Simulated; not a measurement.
# N2 (nitrogen): B3LYP/6-31G(d) (Cartesian functions)

Aim: the vertical ionisation energy of N2 (nitrogen) at B3LYP/6-31G* (Cartesian functions), from 2 runs. 

Program for the calculation: unnamed code.

15 further runs of the same task are left out: 15 set aside as unsound or not needed.

**The experiment to reproduce.**

NIST CCCBDB quotes, for the gas: vertical ionisation energy 15.58 eV.

The runs below are set against these values where they give the same quantity.

## (1) Starting point

N2 has 2 atoms, charge 0, and is taken as a singlet. As SMILES, `N#N`. Geometry: relaxed at PBE0-D4/def2-TZVP.

Bond lengths: N1–N2 1.090 Å.

## (2) The energy at B3LYP/6-31G(d) (Cartesian functions)

Input file in.yaml:

```yaml
basis:
  gaussian:
    orbitals: "6-31G*"
crystal:
  periodic: [false, false, false]
  atoms:
    - {symbol: N, position_ang: [0.465500, -0.150300, 0.239800]}
    - {symbol: "N", position_ang: [-0.465500, 0.150300, -0.239800]}
hamiltonian:
  xc: {name: B3LYP}
accuracy: high
output: {orbitals: {seedname: orbitals}}
```

Launch:

```
$ dft run in.yaml --threads 1 --pin off --max-ram 3480MiB --events-out events.jsonl --progress --plain --runs-dir runs
```

The program printed:

```text
Warning: RAYON_NUM_THREADS=1 ignored (pool sized by the plan → 1); use --threads N
Functional definition: B3LYP
  name "B3LYP"
  parameter a0 = 0.2
  parameter ax = 0.72
  parameter ac = 0.81
  exchange = (1 - a0 - ax)*slater_x + ax*b88_x + a0*exact_x
  correlation = (1 - ac)*vwn_rpa_c + ac*lyp_c
530 factors; integrals over basis functions are off by at most 2.4e-9 eV
mean field evaluation 1: about -2979.5381 eV, gradient 1.8e1 eV
mean field evaluation 2: about -2979.9756 eV, gradient 1.2e1 eV
mean field evaluation 4: about -2980.2845 eV, gradient 5.1e-2 eV
mean field evaluation 8: about -2980.2828 eV, gradient 7.2e-4 eV
mean field -2980.28283347 eV, -109.5233740218 hartree, gradient 5.1e-8 eV, S^2 0.000000; 0 other end points of the search recorded, 0 dependent functions left out
reference -2980.28285255 eV, -109.5233747228 hartree; 7, 7 occupied and 23, 23 virtual orbitals, 530 factors
Total energy: -2980.28285255 eV, -109.5233747228 hartree
```

It took 1.1 s on 1 thread of Arm Neoverse V1, shared host.

## (3) The doublet cation

Input file run.yaml:

```yaml
crystal:
  periodic: [false, false, false]
  atoms:
    - {symbol: N, position_ang: [0.465500, -0.150300, 0.239800]}
    - {symbol: N, position_ang: [-0.465500, 0.150300, -0.239800]}
basis:
  gaussian: {orbitals: "6-31G*"}
total_charge: 1
magnetization: {spin_polarized: true, initial_magnetization: 1}
hamiltonian: {xc: {name: B3LYP}}
accuracy: high
output: {orbitals: {seedname: orbitals}}
```

Launch:

```
$ dft run run.yaml --threads 1 --pin off --max-ram 3480MiB --events-out events.jsonl --progress --plain --runs-dir runs
```

The program printed, shortened:

```text
Warning: RAYON_NUM_THREADS=1 ignored (pool sized by the plan → 1); use --threads N
[... 7 set-up lines as earlier in the session ...]
530 factors; integrals over basis functions are off by at most 2.4e-9 eV
mean field evaluation 1: about -2962.7488 eV, gradient 2.0e1 eV
mean field evaluation 2: about -2964.0207 eV, gradient 1.1e1 eV
mean field evaluation 4: about -2964.5286 eV, gradient 1.5e-2 eV
mean field evaluation 8: about -2964.5259 eV, gradient 1.8e-3 eV
mean field evaluation 16: about -2963.8155 eV, gradient 5.3e0 eV
mean field -2964.52585342 eV, -108.9443156853 hartree, gradient 6.1e-8 eV, S^2 0.753322; 1 other end points of the search recorded, 0 dependent functions left out
reference -2964.52587140 eV, -108.9443163460 hartree; 7, 6 occupied and 23, 24 virtual orbitals, 530 factors
Total energy: -2964.52587140 eV, -108.9443163460 hartree
```

It took 0.95 s on 1 thread of Arm Neoverse V1, shared host; peak memory 0.093 GiB.

## (4) Outcome

Level: B3LYP/6-31G* (Cartesian functions).

| quantity | value |
| --- | --- |
| singlet N2: total energy | -109.52337 Eh |
| singlet N2: HOMO energy | -11.63 eV |
| singlet N2: LUMO energy | -0.45 eV |
| singlet N2: HOMO–LUMO gap | 11.18 eV |
| doublet cation: total energy | -108.94432 Eh |
| doublet cation: HOMO energy (highest over α and β) | -24.03 eV |
| doublet cation: LUMO energy (lowest over α and β) | -19.88 eV |
| doublet cation: ⟨S²⟩ | 0.753 |
| vertical ionisation energy (to the doublet cation) | 15.757 eV |

Removing an electron at fixed nuclei costs 15.76 eV (1520 kJ/mol). The negative HOMO energy of the first species, 11.63 eV, lies 4.13 eV below that difference. The measured vertical value is 15.58 eV (NIST CCCBDB): this level is 0.18 eV (1.1 %) too high.
